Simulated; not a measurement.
SbSI (Pnma, No. 62), treated with r²SCAN+rVV10 (plane waves, PAW).

Numerical settings: plane-wave cutoff 560 eV, 4×8×4 k mesh (along the axes of the cell as run), Fermi–Dirac smearing 0.01 eV, scalar-relativistic PAW data made under PBE.

Computed at the level's own relaxed cell.

Problem. Give the computed band gap and direct gap at Γ.

Solution. 
- band gap = 1.90 eV (on the SCF k mesh)
- direct gap at Γ = 2.39 eV

Measured, for comparison: band gap 1.88 eV (temperature not stated, not corrected to a static lattice, indirect; as tabulated in Butler et al. (2014), arXiv:1412.6929).

Spin–orbit coupling is not included.

Static lattice: no zero-point or thermal effects.

The program is a code for electronic structure.
